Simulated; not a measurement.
# Structure optimisation: thulium, hcp

Level of theory: DFT, BLYP, plane waves (420 eV) with PAW, scalar-relativistic. (PAW data from PBE, frozen cores regenerated.)

k-point mesh 10×10×6, Fermi-Dirac smearing 0.05 eV, starting moments 2.00 ×2 μB. Cell and atoms relax.

Starting structure:

```yaml
crystal:
  lattice:
    - [3.53750, 0.00000, 0.00000]
    - [-1.76875, 3.06356, 0.00000]
    - [0.00000, 0.00000, 5.55460]
  atoms:
    - { symbol: Tm, position: [0.33333, 0.66667, 0.25000] }
    - { symbol: Tm, position: [0.66667, 0.33333, 0.75000] }
```

Question: What cell does the relaxation end in?

Answer: P6_3/mmc (spin ignored) with a = 3.720 Å, c = 6.066 Å (c/a = 1.631); 36.35 Å³ per atom against 30.10 at the start (20.8 %).

Question: How much energy does the relaxation gain?

Answer: 82.9 meV per atom.

Question: Which magnetic state does it end in?

Answer: ferromagnetic, net 1.08 μB per atom; moments 1.16 ×2 μB.

Real thulium is trivalent; semilocal functionals lean to a larger, divalent-like cell.

Open f shells have many self-consistent states, so the state found may not be the lowest.

The BLYP relaxation behind this (2 atoms in its input) took 33 s of wall time on 4 threads (processor not recorded). The program was a development build.
